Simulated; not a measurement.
According to PBEsol (plane waves, PAW), Sr in the fcc (Cu type) structure (Fm-3m) relaxes to a = 5.919 Å. Sr has 12 nearest neighbours from 4.19 Å (cuboctahedral).

Electronic character: metallic (no gap).

Measured, for comparison: a (Å) 6.045 [static lattice; 0 K; as given in Gábor I. Csonka, John P. Perdew, Adrienn Ruzsinszky et al., Physical Review B (2009), arXiv:0903.4037] against 5.919. The calculation is for a static lattice.

The cell was relaxed with PBEsol under the symmetry of its start. Scalar-relativistic: spin–orbit coupling is off unless named, which matters more the heavier the elements.

Potentials: the earlier of the program's two PAW sets. The files were generated under PBE; for other functionals the program regenerates the frozen cores, and for LDA and PBEsol the local potential too.
